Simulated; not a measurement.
## How well does each level of theory give the band gap of rutile GeO₂?

Reference value: 4.68 eV (measured, temperature not stated, not corrected to a static lattice, direct (forbidden), UV absorption; as tabulated in Mengle et al. (2019), arXiv:1905.10301).

```tsv
level (code)	value (eV)
LDA+SOC	1.81 (direct)
PBE+SOC	1.91 (direct)
PBEsol+SOC	?
r²SCAN+SOC	2.63 (direct)
HSE06+SOC	3.86 (direct)
G0W0@PBE+SOC	?
```

**Question.** Complete the blanks.

**Answer.** 
- PBEsol+SOC, value (eV): 1.85 (direct)
- G0W0@PBE+SOC, value (eV): 4.07 ± 0.006

Differences against the reference: LDA+SOC -2.87 eV, PBE+SOC -2.77 eV, PBEsol+SOC -2.83 eV, r²SCAN+SOC -2.05 eV, HSE06+SOC -0.82 eV, G0W0@PBE+SOC -0.61 eV.

The best agreement in this table is that of G0W0@PBE+SOC (-0.61 eV). Farthest off: LDA+SOC (-2.87 eV), PBE+SOC (-2.77 eV), PBEsol+SOC (-2.83 eV). Within 1 eV: HSE06+SOC, G0W0@PBE+SOC. All 6 levels lie below the reference.

Density-functional values are differences of (generalised) Kohn–Sham levels of a static lattice; semilocal ones lie below quasiparticle gaps as a rule. Measured values hold zero-point and thermal shifts unless a correction is named.  A ± on a computed value is a rough bar: the spread of its extrapolation, a floor set from checks against published values, or a statistical error. That of G0W0@PBE+SOC covers only the basis extrapolation and the last step in k mesh, not the method's own error. Density-functional values are at a measured cell (atoms relaxed with PBEsol), the G0W0 value at a slightly different measured cell with its published atomic positions. Cutoffs and k meshes differ between the levels. The program's density-functional and Hartree–Fock values are scalar-relativistic unless marked +SOC, with PAW data made under PBE.

Differences are worked out from the printed values.
